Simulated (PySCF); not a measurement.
# H2NO (SMILES N[O]) at UPBE0/STO-3G

What is the vertical ionisation energy of H2NO at UPBE0/STO-3G? The job is set up through a Python script.

Program for the calculation: PySCF 2.14.0.

12 further runs of the same task are left out: 3 that didn't finish, 9 set aside as unsound or not needed.

**1. The molecule**

H2NO: 4 atoms, total charge 0, spin state doublet. SMILES: `N[O]`. Geometry: relaxed at GFN2-xTB.

Bond lengths: N1–O2 1.277 Å, N1–H3 1.017 Å, N1–H4 1.017 Å. Angles: O2–N1–H3 118.4°, O2–N1–H4 118.4°, H3–N1–H4 119.4°.

**2. The energy at UPBE0/STO-3G**

Contents of input.py:

```python
# N[O]
from pyscf import gto, dft

mol = gto.M(
    atom=[
    ('N', (-0.015110, 0.041110, -0.107550)),
    ('O', (0.804330, 0.357230, 0.819800)),
    ('H', (-0.968410, 0.390510, -0.050090)),
    ('H', (0.179190, -0.788850, -0.662160)),
],
    basis='sto-3g',
    spin=1,
    max_memory=1860,
    verbose=4,
)

myscf = dft.UKS(mol)
myscf.xc = 'pbe0'
myscf.grids.level = 5
myscf.conv_tol = 1e-10
myscf.kernel()
if not myscf.converged:
    myscf = myscf.newton().run(myscf.mo_coeff, myscf.mo_occ)

e_tot = myscf.e_tot
print(f'total energy: {e_tot:.8f} hartree')
```

Started as:

```
OMP_NUM_THREADS=1 python input.py
```

Standard output:

```text
PySCF version 2.14.0

[INPUT] num. atoms = 4
[INPUT] num. electrons = 17
[INPUT] charge = 0
[INPUT] spin (= nelec alpha-beta = 2S) = 1
[INPUT] symmetry False subgroup None
[INPUT] Mole.unit = angstrom
[INPUT] Symbol           X                Y                Z      unit          X                Y                Z       unit  Magmom
[INPUT]  1 N     -0.015110000000   0.041110000000  -0.107550000000 AA   -0.028553761742   0.077686640981  -0.203240044697 Bohr   0.0
[INPUT]  2 O      0.804330000000   0.357230000000   0.819800000000 AA    1.519963413771   0.675066863478   1.549197476918 Bohr   0.0
[INPUT]  3 H     -0.968410000000   0.390510000000  -0.050090000000 AA   -1.830029676290   0.737956948904  -0.094656381579 Bohr   0.0
[INPUT]  4 H      0.179190000000  -0.788850000000  -0.662160000000 AA    0.338620024261  -1.490710453363  -1.251301050642 Bohr   0.0

[... 77 lines left out ...]
converged SCF energy = -129.177255933017  <S^2> = 0.75071581  2S+1 = 2.0007157
total energy: -129.17725593 hartree
```

Wall time 2.5 s (1 thread of Arm Neoverse V1, shared host); peak memory 0.18 GiB.

**3. The singlet cation, same level**

Contents of input.py:

```python
from pyscf import gto, dft

system = gto.M(
    atom='''
N     -0.028554     0.077687    -0.203240
O      1.519963     0.675067     1.549197
H     -1.830030     0.737957    -0.094656
H      0.338620    -1.490710    -1.251301
''',
    verbose=4,
    max_memory=1860,
    charge=1,
    unit='bohr',
    basis='sto-3g',
)

mf = dft.RKS(system)
mf.xc = 'pbe0'
mf.conv_tol = 1e-10
mf.grids.level = 5
mf.kernel()
if not mf.converged:
    mf = mf.newton().run(mf.mo_coeff, mf.mo_occ)

etot = mf.e_tot
print('E = %.10f Eh' % etot)
```

Started as:

```
OMP_NUM_THREADS=1 python input.py
```

Standard output:

```text
PySCF version 2.14.0

[INPUT] num. atoms = 4
[INPUT] num. electrons = 16
[INPUT] charge = 1
[INPUT] spin (= nelec alpha-beta = 2S) = 0
[INPUT] symmetry False subgroup None
[INPUT] Mole.unit = bohr
[INPUT] Symbol           X                Y                Z      unit          X                Y                Z       unit  Magmom
[INPUT]  1 N     -0.015110126081   0.041110189985  -0.107549976347 AA   -0.028554000000   0.077687000000  -0.203240000000 Bohr   0.0
[INPUT]  2 O      0.804329781042   0.357230072244   0.819799747626 AA    1.519963000000   0.675067000000   1.549197000000 Bohr   0.0
[INPUT]  3 H     -0.968410171300   0.390510027039  -0.050089798077 AA   -1.830030000000   0.737957000000  -0.094656000000 Bohr   0.0
[INPUT]  4 H      0.179189987162  -0.788849760091  -0.662159973201 AA    0.338620000000  -1.490710000000  -1.251301000000 Bohr   0.0

nuclear repulsion = 35.0747401316049
number of shells = 8
number of NR pGTOs = 36
number of NR cGTOs = 12
basis = sto-3g
ecp = {}

******** <class 'pyscf.dft.rks.RKS'> ********
method = RKS
initial guess = minao
damping factor = 0
level_shift factor = 0
DIIS = <class 'pyscf.scf.diis.CDIIS'>
diis_start_cycle = 1
diis_space = 8
diis_damp = 0
SCF conv_tol = 1e-10
SCF conv_tol_grad = None
SCF max_cycles = 50
direct_scf = True
direct_scf_tol = 1e-13
XC library pyscf.dft.libxc version 7.0.0
    S. Lehtola, C. Steigemann, M. J.T. Oliveira, and M. A.L. Marques.,  SoftwareX 7, 1–5 (2018)
XC functionals = pbe0
radial grids:
    Treutler-Ahlrichs [JCP 102, 346 (1995); DOI:10.1063/1.469408] (M4) radial grids

becke partition: Becke, JCP 88, 2547 (1988); DOI:10.1063/1.454033
pruning grids: <function nwchem_prune>
grids dens level: 5
symmetrized grids: False
atomic radii adjust function: <function treutler_atomic_radii_adjust>
small_rho_cutoff = 0
Set gradient conv threshold to 1e-05
Initial guess from minao.
tot grids = 132176
init E= -129.40686273319
  HOMO = -0.266062108914167  LUMO = -0.130575680987779  gap/eV = 3.68677
cycle= 1 E= -128.761641784197  delta_E= 0.645  |g|= 0.698  |ddm|= 2.57
  HOMO = -0.459155666325576  LUMO = -0.358627131351208  gap/eV = 2.73552
cycle= 2 E= -128.414619882564  delta_E= 0.347  |g|= 1.23  |ddm|= 2.07
  HOMO = -0.629451628756375  LUMO = -0.453365909192923  gap/eV = 4.79154
cycle= 3 E= -128.90093294556  delta_E= -0.486  |g|= 0.0474  |ddm|= 1.46
  HOMO = -0.612266670175343  LUMO = -0.435867097812549  gap/eV = 4.80008
cycle= 4 E= -128.901632694241  delta_E= -0.0007  |g|= 0.0187  |ddm|= 0.0782
  HOMO = -0.617844119010458  LUMO = -0.440400067271332  gap/eV = 4.82850
cycle= 5 E= -128.901732265972  delta_E= -9.96e-05  |g|= 0.00508  |ddm|= 0.0177
  HOMO = -0.618246037602602  LUMO = -0.440538592688302  gap/eV = 4.83567
cycle= 6 E= -128.901738490919  delta_E= -6.22e-06  |g|= 0.00131  |ddm|= 0.0035
  HOMO = -0.618430745060533  LUMO = -0.440630357766599  gap/eV = 4.83819
cycle= 7 E= -128.901738944141  delta_E= -4.53e-07  |g|= 2.8e-05  |ddm|= 0.00129
  HOMO = -0.618428460043014  LUMO = -0.44062826789711  gap/eV = 4.83819
cycle= 8 E= -128.90173894432  delta_E= -1.8e-10  |g|= 8.01e-06  |ddm|= 2.19e-05
  HOMO = -0.618427710407189  LUMO = -0.440627939894777  gap/eV = 4.83818
cycle= 9 E= -128.901738944337  delta_E= -1.65e-11  |g|= 1.08e-06  |ddm|= 6.8e-06
  HOMO = -0.618427332173232  LUMO = -0.440627831468749  gap/eV = 4.83817
Extra cycle  E= -128.901738944335  delta_E= 1.42e-12  |g|= 2.62e-06  |ddm|= 3.53e-06
converged SCF energy = -128.901738944335
E = -128.9017389443 Eh
```

Wall time 1.7 s (1 thread of Arm Neoverse V1, shared host); peak memory 0.17 GiB.

**4. Results**

Level: UPBE0/STO-3G.

| quantity | value |
| --- | --- |
| doublet H2NO: total energy | -129.17726 Eh |
| doublet H2NO: dipole moment | 2.10 D |
| doublet H2NO: HOMO energy (highest over α and β) | -2.89 eV |
| doublet H2NO: LUMO energy (lowest over α and β) | 3.21 eV |
| doublet H2NO: ⟨S²⟩ | 0.751 |
| singlet cation: total energy | -128.90174 Eh |
| singlet cation: HOMO energy | -16.83 eV |
| singlet cation: LUMO energy | -11.99 eV |
| singlet cation: HOMO–LUMO gap | 4.84 eV |
| vertical ionisation energy (to the singlet cation) | 7.497 eV |

**Reading.** The vertical ionisation energy comes to 7.50 eV (173 kcal/mol). Only the singlet of the ionised species was computed; a triplet could lie lower. In a minimal basis such a difference can be off by several eV, whatever the method. Mulliken charges (singlet cation) run from -0.04 on N1 to +0.39 on H3.
